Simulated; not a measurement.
**AlP₂H (singlet): correlated methods under varied settings**

Aim: run AlP₂H (singlet) at one geometry under a spread of methods and options, and see what each costs and gives.

Computed with an electronic-structure code, Gaussian basis. Level: the settings change from run to run.

28 further runs of the same task are left out: 4 for a known fault of the program, 7 that didn't finish, 17 set aside as unsound or not needed.

## (1) The geometry

The geometry is a PBE0/def2-TZVP stationary point (not a proven minimum) of the parent state, kept for this charge and spin.

4 atoms, charge 0, spin multiplicity 1.

Atoms are counted from 1 here; the program's logs count them from 0.

Bond lengths: Al1–P2 2.256 Å, Al1–P3 2.256 Å, Al1–H4 1.569 Å, P2–P3 2.130 Å. Angles: P2–Al1–P3 56.3°, P2–Al1–H4 151.8°, P3–Al1–H4 151.8°, Al1–P2–P3 61.8°, Al1–P3–P2 61.8°.

Geometry (Å):

```
atom    x (Å)     y (Å)     z (Å)
 Al1  0.00000   0.00000   1.35263
  P2  0.00000   1.06476  -0.63668
  P3  0.00000  -1.06475  -0.63668
  H4  0.00000   0.00000   2.92186
```

## (2) CASSCF(8,4)/6-31G

File in.yaml:

```yaml
crystal:
  periodic: [false, false, false]
  atoms:
    - {symbol: Al, position_ang: [0.000000, 0.000000, 1.352626]}
    - {symbol: P, position_ang: [0.000000, 1.064756, -0.636684]}
    - {symbol: P, position_ang: [0.000000, -1.064755, -0.636684]}
    - {symbol: H, position_ang: [0.000000, 0.000000, 2.921863]}
basis:
  gaussian: {orbitals: 6-31G, fitting: {mean_field: def2-universal-jkfit}}
correlation: {active_space: {window: {electrons: 8, orbitals: 4}}}
```

The run is started by

```bash
dft run in.yaml --threads 1 --pin off --events-out ev --progress --plain --max-ram 2393MiB
```

What it wrote:

```text
Functional definition: HF
  name "HF"
  cite "Fock, Z. Phys. 61, 126 (1930) doi:10.1007/BF01340294"
  parent pbe
  exchange = exact_x
  correlation = 0
402 factors; integrals over basis functions are off by at most 8.8e-2 eV
mean field evaluation 1: about -25137.3951 eV, gradient 9.8e0 eV
mean field evaluation 2: about -25137.9733 eV, gradient 3.1e0 eV
mean field evaluation 4: about -25138.0429 eV, gradient 2.5e-1 eV
mean field -25138.04394726 eV, -923.8060758838 hartree, gradient 8.8e-7 eV, S^2 0.000000; 0 other end points of the search recorded, 0 dependent functions left out
reference -25138.04394726 eV, -923.8060758838 hartree; 22, 22 occupied and 19, 19 virtual orbitals, 402 factors
state -25138.04394726 eV, -923.8060758838 hartree
Total energy: -25138.04394726 eV, -923.8060758838 hartree
```

Run time: 1.5 s. Hardware: 1 thread of Arm Neoverse V2, shared host.

From the report: 1 determinant; active occupations 2.00, 2.00, 2.00, 2.00. With so small a space the active step adds no correlation: the energy is the mean field's.

## (3) MP2 on RHF/def2-SVP

Changes to in.yaml since step 2:

```diff
@@ -8,3 +8,4 @@
 basis:
-  gaussian: {orbitals: 6-31G, fitting: {mean_field: def2-universal-jkfit}}
-correlation: {active_space: {window: {electrons: 8, orbitals: 4}}}
+  gaussian: {orbitals: def2-SVP}
+magnetization: {spin_polarized: false}
+correlation: {method: mp2, electrons: outside_noble_gas}
```

The command is unchanged.

What it wrote:

```text
Functional definition: HF
  name "HF"
  cite "Fock, Z. Phys. 61, 126 (1930) doi:10.1007/BF01340294"
  parent pbe
  exchange = exact_x
  correlation = 0
525 factors; integrals over basis functions are off by at most 1.4e-3 eV
mean field evaluation 1: about -25133.4902 eV, gradient 1.1e1 eV
mean field evaluation 2: about -25133.4966 eV, gradient 1.1e1 eV
mean field evaluation 4: about -25134.1883 eV, gradient 1.4e0 eV
mean field evaluation 8: about -25134.2022 eV, gradient 3.5e-2 eV
mean field -25134.20219903 eV, -923.6648942402 hartree, gradient 2.3e-6 eV, S^2 0.000000; 0 other end points of the search recorded, 0 dependent functions left out; unrestricted orbitals would lower it
mean field evaluation 16: about -25134.2717 eV, gradient 3.0e-1 eV
15 core orbitals not correlated: weight in the atoms' cores, before any rotation towards them, 1.000 or more for the frozen orbitals, at most 0.000 for the correlated occupied ones
reference -25134.20219903 eV, -923.6648942402 hartree; 7, 7 occupied and 37, 37 virtual orbitals, 525 factors
second order -7.59528624 eV of doubles, -0.00000000 eV of singles
Total energy: -25141.79748527 eV, -923.9440158613 hartree
```

Wall time 0.39 s (1 thread of Arm Neoverse V2, shared host).

## (4) CISD/cc-pVDZ

Changes to in.yaml since step 3:

```diff
@@ -8,4 +8,4 @@
 basis:
-  gaussian: {orbitals: def2-SVP}
-magnetization: {spin_polarized: false}
-correlation: {method: mp2, electrons: outside_noble_gas}
+  gaussian: {orbitals: cc-pVDZ, fitting: {mean_field: def2-universal-jkfit}}
+correlation: {active_space: {ras: {orbitals: [7, 0, 37], electrons: 14, max_holes: 2, max_particles: 2}, fixed_orbitals: true}}
+accuracy: high
```

The command is unchanged.

What it wrote:

```text
Functional definition: HF
  name "HF"
  cite "Fock, Z. Phys. 61, 126 (1930) doi:10.1007/BF01340294"
  parent pbe
  exchange = exact_x
  correlation = 0
402 factors; integrals over basis functions are off by at most 3.8e-1 eV
mean field evaluation 1: about -25141.5735 eV, gradient 1.1e1 eV
mean field evaluation 2: about -25142.2184 eV, gradient 3.8e0 eV
mean field evaluation 4: about -25142.3119 eV, gradient 2.6e-1 eV
mean field evaluation 8: about -25142.3131 eV, gradient 2.2e-8 eV
mean field -25142.31309802 eV, -923.9629642802 hartree, gradient 2.2e-8 eV, S^2 0.000000; 0 other end points of the search recorded, 0 dependent functions left out
reference -25142.31309802 eV, -923.9629642802 hartree; 22, 22 occupied and 37, 37 virtual orbitals, 402 factors
state -25149.77199401 eV, -924.2370736522 hartree
Total energy: -25149.77199401 eV, -924.2370736522 hartree
```

It took 1.4 s on 1 thread of Arm Neoverse V2, shared host.

From the report: 25,368 determinants.

## (5) BCCD on RHF/def2-mTZVP

File in.yaml:

```yaml
crystal:
  periodic: [false, false, false]
  atoms:
    - {symbol: Al, position_ang: [0.000000, 0.000000, 1.352626]}
    - {symbol: P, position_ang: [0.000000, 1.064756, -0.636684]}
    - {symbol: P, position_ang: [0.000000, -1.064755, -0.636684]}
    - {symbol: H, position_ang: [0.000000, 0.000000, 2.921863]}
basis:
  gaussian: {orbitals: def2-mTZVP}
magnetization: {spin_polarized: false}
correlation: {method: bccd, electrons: outside_noble_gas}
```

The command is unchanged.

What it wrote:

```text
Functional definition: HF
  name "HF"
  cite "Fock, Z. Phys. 61, 126 (1930) doi:10.1007/BF01340294"
  parent pbe
  exchange = exact_x
  correlation = 0
575 factors; integrals over basis functions are off by at most 1.1e-3 eV
mean field evaluation 1: about -25141.1388 eV, gradient 1.1e1 eV
mean field evaluation 2: about -25141.2975 eV, gradient 1.2e1 eV
mean field evaluation 4: about -25142.0979 eV, gradient 1.7e0 eV
mean field evaluation 8: about -25142.1197 eV, gradient 1.2e-1 eV
mean field evaluation 16: about -25141.7969 eV, gradient 4.1e0 eV
mean field evaluation 32: about -25138.3436 eV, gradient 1.6e-3 eV
mean field -25142.11992990 eV, -923.9558654828 hartree, gradient 1.2e-6 eV, S^2 0.000000; 0 other end points of the search recorded, 0 dependent functions left out; unrestricted orbitals would lower it
15 core orbitals not correlated: weight in the atoms' cores, before any rotation towards them, 1.000 or more for the frozen orbitals, at most 0.000 for the correlated occupied ones
reference -25142.11992990 eV, -923.9558654828 hartree; 7, 7 occupied and 47, 47 virtual orbitals, 575 factors
second order -7.18896296 eV of doubles, -0.00000000 eV of singles
cycle   1  -7.57185402 eV  change   -3.8e-1 eV  update   9.2e-2
cycle   2  -7.88643596 eV  change   -3.1e-1 eV  update   3.2e-2
cycle   3  -7.93741853 eV  change   -5.1e-2 eV  update   1.4e-2
cycle   4  -7.93473739 eV  change    2.7e-3 eV  update   4.6e-3
cycle   5  -7.93442009 eV  change    3.2e-4 eV  update   1.5e-3
cycle   6  -7.93409948 eV  change    3.2e-4 eV  update   5.6e-4
cycle   7  -7.93405278 eV  change    4.7e-5 eV  update   1.6e-4
cycle   8  -7.93408611 eV  change   -3.3e-5 eV  update   5.0e-5
cycle   9  -7.93406303 eV  change    2.3e-5 eV  update   1.6e-5
cycle  10  -7.93405943 eV  change    3.6e-6 eV  update   5.2e-6
Total energy: -25150.05398933 eV, -924.2474367889 hartree
```

It took 1.2 s on 1 thread of Arm Neoverse V2, shared host.

From the report: correlation -7.9341 eV; largest double amplitude 0.14.

## (6) CCSD(T) on RHF/cc-pVDZ

Changes to in.yaml since step 5:

```diff
@@ -8,4 +8,4 @@
 basis:
-  gaussian: {orbitals: def2-mTZVP}
+  gaussian: {orbitals: cc-pVDZ}
 magnetization: {spin_polarized: false}
-correlation: {method: bccd, electrons: outside_noble_gas}
+correlation: {method: ccsd_t, electrons: all}
```

Launched as before.

What it wrote:

```text
Functional definition: HF
  name "HF"
  cite "Fock, Z. Phys. 61, 126 (1930) doi:10.1007/BF01340294"
  parent pbe
  exchange = exact_x
  correlation = 0
608 factors; integrals over basis functions are off by at most 1.3e-3 eV
mean field evaluation 1: about -25141.5656 eV, gradient 1.1e1 eV
mean field evaluation 2: about -25141.5735 eV, gradient 1.1e1 eV
mean field evaluation 4: about -25142.2990 eV, gradient 1.5e0 eV
mean field evaluation 8: about -25142.3146 eV, gradient 9.6e-4 eV
mean field evaluation 16: about -25142.3136 eV, gradient 2.7e-1 eV
mean field -25142.31459024 eV, -923.9630191185 hartree, gradient 1.6e-6 eV, S^2 0.000000; 0 other end points of the search recorded, 0 dependent functions left out; unrestricted orbitals would lower it
reference -25142.31459024 eV, -923.9630191185 hartree; 22, 22 occupied and 37, 37 virtual orbitals, 608 factors
second order -8.23973459 eV of doubles, -0.00000000 eV of singles
cycle   1  -8.60341245 eV  change   -3.6e-1 eV  update   9.3e-2
cycle   2  -8.94446437 eV  change   -3.4e-1 eV  update   3.2e-2
cycle   3  -9.00735529 eV  change   -6.3e-2 eV  update   1.4e-2
cycle   4  -9.00547880 eV  change    1.9e-3 eV  update   4.3e-3
cycle   5  -9.00622155 eV  change   -7.4e-4 eV  update   1.5e-3
cycle   6  -9.00583447 eV  change    3.9e-4 eV  update   5.5e-4
cycle   7  -9.00582103 eV  change    1.3e-5 eV  update   1.6e-4
cycle   8  -9.00585586 eV  change   -3.5e-5 eV  update   5.6e-5
cycle   9  -9.00584161 eV  change    1.4e-5 eV  update   1.6e-5
perturbative correction -0.47066004 eV, -0.0172964374 hartree
Total energy: -25151.79109189 eV, -924.3112741306 hartree
```

Run time: 2.4 s. Hardware: 1 thread of Arm Neoverse V2, shared host.

From the report: correlation -9.4765 eV; T1 0.010; largest double amplitude 0.14.

## (7) CCSD(T) on RHF/STO-3G

Changes to in.yaml since step 6:

```diff
@@ -8,4 +8,5 @@
 basis:
-  gaussian: {orbitals: cc-pVDZ}
+  gaussian: {orbitals: STO-3G}
 magnetization: {spin_polarized: false}
 correlation: {method: ccsd_t, electrons: all}
+scf: {lower_state_search: full}
```

The command is unchanged.

What it wrote:

```text
Functional definition: HF
  name "HF"
  cite "Fock, Z. Phys. 61, 126 (1930) doi:10.1007/BF01340294"
  parent pbe
  exchange = exact_x
  correlation = 0
302 factors; integrals over basis functions are off by at most 2.0e-5 eV
mean field evaluation 1: about -24851.4973 eV, gradient 1.5e1 eV
mean field evaluation 2: about -24851.5147 eV, gradient 1.5e1 eV
mean field evaluation 4: about -24852.7851 eV, gradient 1.3e0 eV
mean field evaluation 8: about -24852.8008 eV, gradient 8.8e-3 eV
mean field evaluation 16: about -24852.8008 eV, gradient 6.5e-6 eV
mean field evaluation 32: about -24848.9256 eV, gradient 7.9e-4 eV
mean field -24852.80077945 eV, -913.3235828113 hartree, gradient 6.5e-6 eV, S^2 0.000000; 0 other end points of the search recorded, 0 dependent functions left out; unrestricted orbitals would lower it
reference -24852.80077945 eV, -913.3235828113 hartree; 22, 22 occupied and 6, 6 virtual orbitals, 302 factors
second order -4.45265241 eV of doubles, -0.00000000 eV of singles
cycle   1  -4.46974662 eV  change   -1.0e-1 eV  update   8.0e-2
cycle   2  -4.69127095 eV  change   -2.2e-1 eV  update   3.4e-2
cycle   3  -4.76368898 eV  change   -7.2e-2 eV  update   1.7e-2
cycle   4  -4.78113145 eV  change   -1.7e-2 eV  update   7.0e-3
cycle   5  -4.78715831 eV  change   -6.0e-3 eV  update   2.0e-3
cycle   6  -4.78539311 eV  change    1.8e-3 eV  update   5.9e-4
cycle   7  -4.78553411 eV  change   -1.4e-4 eV  update   1.6e-4
cycle   8  -4.78556131 eV  change   -2.7e-5 eV  update   5.2e-5
perturbative correction -0.16903759 eV, -0.0062120170 hartree
WARN: these amplitudes may be one of several solutions (largest doubles amplitude 0.24, level shift 0.33 eV)
Total energy: -24857.75537835 eV, -913.5056609627 hartree
```

It took 0.33 s on 1 thread of Arm Neoverse V2, shared host.

From the report: correlation -4.9546 eV; T1 0.007; largest double amplitude 0.24. The report flags that the cluster equations may have other roots.

## (8) CISD/def2-SVPD

Changes to in.yaml since step 7:

```diff
@@ -8,5 +8,4 @@
 basis:
-  gaussian: {orbitals: STO-3G}
-magnetization: {spin_polarized: false}
-correlation: {method: ccsd_t, electrons: all}
-scf: {lower_state_search: full}
+  gaussian: {orbitals: def2-SVPD, point_charges: [{charge: 1.00, position_ang: [4.617, -0.671, -0.653]}]}
+correlation: {active_space: {ras: {orbitals: [7, 0, 58], electrons: 14, max_holes: 2, max_particles: 2}, fixed_orbitals: true}}
+scf: {lower_state_search: off}
```

Launched as before.

What it wrote:

```text
Functional definition: HF
  name "HF"
  cite "Fock, Z. Phys. 61, 126 (1930) doi:10.1007/BF01340294"
  parent pbe
  exchange = exact_x
  correlation = 0
these checks for a lower state are left out or cut short: stability, starts, cluster_reference, orbital_swaps, neighbouring_geometries, increment
721 factors; integrals over basis functions are off by at most 9.6e-4 eV
mean field evaluation 1: about -25133.7116 eV, gradient 1.1e1 eV
mean field evaluation 2: about -25133.7494 eV, gradient 1.1e1 eV
mean field evaluation 4: about -25134.5577 eV, gradient 1.7e0 eV
mean field evaluation 8: about -25134.5786 eV, gradient 1.9e-1 eV
mean field -25134.57893045 eV, -923.6787388645 hartree, gradient 2.0e-6 eV, S^2 0.000000; 0 other end points of the search recorded, 0 dependent functions left out
reference -25134.57893045 eV, -923.6787388645 hartree; 22, 22 occupied and 58, 58 virtual orbitals, 721 factors
state -25142.29065127 eV, -923.9621393775 hartree
Total energy: -25142.29065127 eV, -923.9621393775 hartree
Checks for a lower state left out: stability, starts, cluster_reference, orbital_swaps, neighbouring_geometries, increment
```

Run time: 5.5 s. Hardware: 1 thread of Arm Neoverse V2, shared host; peak memory 0.28 GiB.

From the report: 235,075 determinants.

## (9) BCCD on UHF/cc-pVDZ

File in.yaml:

```yaml
crystal:
  periodic: [false, false, false]
  atoms:
    - {symbol: Al, position_ang: [0.000000, 0.000000, 1.352626]}
    - {symbol: P, position_ang: [0.000000, 1.064756, -0.636684]}
    - {symbol: P, position_ang: [0.000000, -1.064755, -0.636684]}
    - {symbol: H, position_ang: [0.000000, 0.000000, 2.921863]}
basis:
  gaussian: {orbitals: cc-pVDZ, fitting: {mean_field: def2-universal-jkfit}}
magnetization: {spin_polarized: true, initial_magnetization: 0}
hamiltonian: {pseudopotentials: {relativity: none}}
correlation: {method: bccd, electrons: outside_noble_gas}
```

The command is unchanged.

What it wrote:

```text
Functional definition: HF
  name "HF"
  cite "Fock, Z. Phys. 61, 126 (1930) doi:10.1007/BF01340294"
  parent pbe
  exchange = exact_x
  correlation = 0
402 factors; integrals over basis functions are off by at most 3.8e-1 eV
mean field evaluation 1: about -25141.5735 eV, gradient 7.5e0 eV
mean field evaluation 2: about -25142.2185 eV, gradient 2.7e0 eV
mean field evaluation 4: about -25142.3121 eV, gradient 1.8e-1 eV
mean field evaluation 8: about -25142.3601 eV, gradient 4.8e-1 eV
mean field evaluation 16: about -25142.3812 eV, gradient 2.7e-5 eV
mean field evaluation 32: about -25142.3131 eV, gradient 3.7e-6 eV
mean field evaluation 64: about -25142.3725 eV, gradient 4.6e-1 eV
mean field evaluation 96: about -25133.6159 eV, gradient 1.1e1 eV
mean field evaluation 128: about -25141.4143 eV, gradient 1.8e0 eV
mean field evaluation 160: about -25141.3163 eV, gradient 2.8e0 eV
mean field evaluation 192: about -25139.2341 eV, gradient 2.7e-4 eV
mean field evaluation 224: about -25141.4827 eV, gradient 6.0e-4 eV
mean field evaluation 256: about -25139.6811 eV, gradient 4.6e-3 eV
mean field -25142.38115702 eV, -923.9654654024 hartree, gradient 2.2e-6 eV, S^2 0.328141; 13 other end points of the search recorded, 0 dependent functions left out
determinant -25142.38115702 eV, -923.9654654024 hartree, with singles and doubles -25150.81032521 eV, -924.2752316200 hartree
determinant -25141.48269678 eV, -923.9324475977 hartree, with singles and doubles -25149.53246151 eV, -924.2282709949 hartree
determinant -25139.68112082 eV, -923.8662409021 hartree, with singles and doubles -25147.64356294 eV, -924.1588552529 hartree
determinant -25139.23409102 eV, -923.8498128602 hartree, with singles and doubles -25147.81001125 eV, -924.1649721158 hartree
15 core orbitals not correlated: weight in the atoms' cores, before any rotation towards them, 1.000 or more for the frozen orbitals, at most 0.000 for the correlated occupied ones
reference -25142.38115702 eV, -923.9654654024 hartree; 7, 7 occupied and 37, 37 virtual orbitals, 402 factors
second order -7.23669556 eV of doubles, -0.00000000 eV of singles
cycle   1  -8.42137222 eV  change    7.8e-3 eV  update   4.2e-2
cycle   2  -8.45550883 eV  change   -3.4e-2 eV  update   1.8e-2
cycle   3  -8.43986085 eV  change    1.6e-2 eV  update   1.4e-2
cycle   4  -8.43679594 eV  change    3.1e-3 eV  update   9.4e-3
cycle   5  -8.43860801 eV  change   -1.8e-3 eV  update   4.9e-3
cycle   6  -8.43593352 eV  change    2.7e-3 eV  update   1.8e-3
cycle   7  -8.43663510 eV  change   -7.0e-4 eV  update   5.7e-4
cycle   8  -8.43668341 eV  change   -4.8e-5 eV  update   2.3e-4
cycle   9  -8.43661470 eV  change    6.9e-5 eV  update   8.9e-5
cycle  10  -8.43661738 eV  change   -2.7e-6 eV  update   3.1e-5
cycle  11  -8.43661635 eV  change    1.0e-6 eV  update   9.5e-6
Total energy: -25150.81777337 eV, -924.2755053348 hartree
```

Wall time 7.5 s (1 thread of Arm Neoverse V2, shared host).

From the report: ⟨S²⟩ of the determinant 0.328 (pure singlet: 0.00); correlation -8.4366 eV; largest double amplitude 0.14.

## (10) BCCD on RHF/cc-pVDZ

Changes to in.yaml since step 9:

```diff
@@ -8,5 +8,5 @@
 basis:
-  gaussian: {orbitals: cc-pVDZ, fitting: {mean_field: def2-universal-jkfit}}
-magnetization: {spin_polarized: true, initial_magnetization: 0}
-hamiltonian: {pseudopotentials: {relativity: none}}
+  gaussian: {orbitals: cc-pVDZ}
+magnetization: {spin_polarized: false}
 correlation: {method: bccd, electrons: outside_noble_gas}
+accuracy: high
```

The command is unchanged.

What it wrote:

```text
Functional definition: HF
  name "HF"
  cite "Fock, Z. Phys. 61, 126 (1930) doi:10.1007/BF01340294"
  parent pbe
  exchange = exact_x
  correlation = 0
1266 factors; integrals over basis functions are off by at most 3.5e-9 eV
mean field evaluation 1: about -25141.5660 eV, gradient 1.1e1 eV
mean field evaluation 2: about -25141.5736 eV, gradient 1.1e1 eV
mean field evaluation 4: about -25142.2990 eV, gradient 1.5e0 eV
mean field evaluation 8: about -25142.3147 eV, gradient 9.6e-4 eV
mean field evaluation 16: about -25141.5667 eV, gradient 1.1e1 eV
mean field evaluation 32: about -25138.4544 eV, gradient 3.6e-4 eV
mean field -25142.31468417 eV, -923.9630225704 hartree, gradient 1.9e-8 eV, S^2 0.000000; 0 other end points of the search recorded, 0 dependent functions left out; unrestricted orbitals would lower it
15 core orbitals not correlated: weight in the atoms' cores, before any rotation towards them, 1.000 or more for the frozen orbitals, at most 0.000 for the correlated occupied ones
reference -25142.31468417 eV, -923.9630225704 hartree; 7, 7 occupied and 37, 37 virtual orbitals, 1266 factors
second order -7.70635538 eV of doubles, -0.00000000 eV of singles
cycle   1  -8.14143457 eV  change   -4.4e-1 eV  update   9.4e-2
cycle   2  -8.46226983 eV  change   -3.2e-1 eV  update   3.2e-2
cycle   3  -8.51008862 eV  change   -4.8e-2 eV  update   1.4e-2
cycle   4  -8.50586957 eV  change    4.2e-3 eV  update   4.4e-3
cycle   5  -8.50568319 eV  change    1.9e-4 eV  update   1.6e-3
cycle   6  -8.50518919 eV  change    4.9e-4 eV  update   6.4e-4
cycle   7  -8.50516501 eV  change    2.4e-5 eV  update   1.8e-4
cycle   8  -8.50517886 eV  change   -1.4e-5 eV  update   6.6e-5
cycle   9  -8.50516582 eV  change    1.3e-5 eV  update   1.8e-5
cycle  10  -8.50515678 eV  change    9.0e-6 eV  update   5.9e-6
cycle  11  -8.50515869 eV  change   -1.9e-6 eV  update   2.3e-6
cycle  12  -8.50515809 eV  change    6.0e-7 eV  update   9.3e-7
cycle  13  -8.50515887 eV  change   -7.8e-7 eV  update   3.2e-7
cycle  14  -8.50515884 eV  change    3.5e-8 eV  update   1.1e-7
cycle  15  -8.50515886 eV  change   -2.3e-8 eV  update   5.2e-8
cycle  16  -8.50515884 eV  change    1.4e-8 eV  update   3.1e-8
cycle  17  -8.50515826 eV  change    5.9e-7 eV  update   1.2e-7
cycle  18  -8.50515826 eV  change   -2.0e-9 eV  update   3.4e-8
cycle  19  -8.50515824 eV  change    2.6e-8 eV  update   1.1e-8
cycle  20  -8.50515824 eV  change   -2.5e-9 eV  update   4.0e-9
cycle  21  -8.50515824 eV  change  -8.7e-10 eV  update   1.2e-9
Total energy: -25150.81984241 eV, -924.2755813707 hartree
```

Wall time 2.5 s (1 thread of Arm Neoverse V2, shared host).

From the report: correlation -8.5052 eV; largest double amplitude 0.14.

## (11) All runs side by side

 † marks a result that the program doubts.

```
                                 level         correlated  functions  energy (eV)    time
                     CASSCF(8,4)/6-31G                            41  -25138.0439   1.5 s
                   MP2 on RHF/def2-SVP  outside noble gas         59  -25141.7975  0.39 s
                          CISD/cc-pVDZ  outside noble gas         59  -25149.7720   1.4 s
                BCCD on RHF/def2-mTZVP  outside noble gas         69  -25150.0540   1.2 s
                CCSD(T) on RHF/cc-pVDZ                all         59  -25151.7911   2.4 s
               CCSD(T) on RHF/STO-3G †                all         28  -24857.7554  0.33 s
CISD/def2-SVPD (beside a point charge)  outside noble gas         80  -25142.2907   5.5 s
                   BCCD on UHF/cc-pVDZ  outside noble gas         59  -25150.8178   7.5 s
                   BCCD on RHF/cc-pVDZ  outside noble gas         59  -25150.8198   2.5 s
```

## (12) What came out

| quantity | value |
| --- | --- |
| runs | 9 |
| quickest | CCSD(T) on RHF/STO-3G †, 0.33 s |
| slowest | BCCD on UHF/cc-pVDZ, 7.5 s |

**Reading.** Total energies in different bases, with other cores or another treatment of relativity can't be set against each other. BCCD on UHF/cc-pVDZ took 23 times as long as CCSD(T) on RHF/STO-3G †; the jobs differ in more than the method.
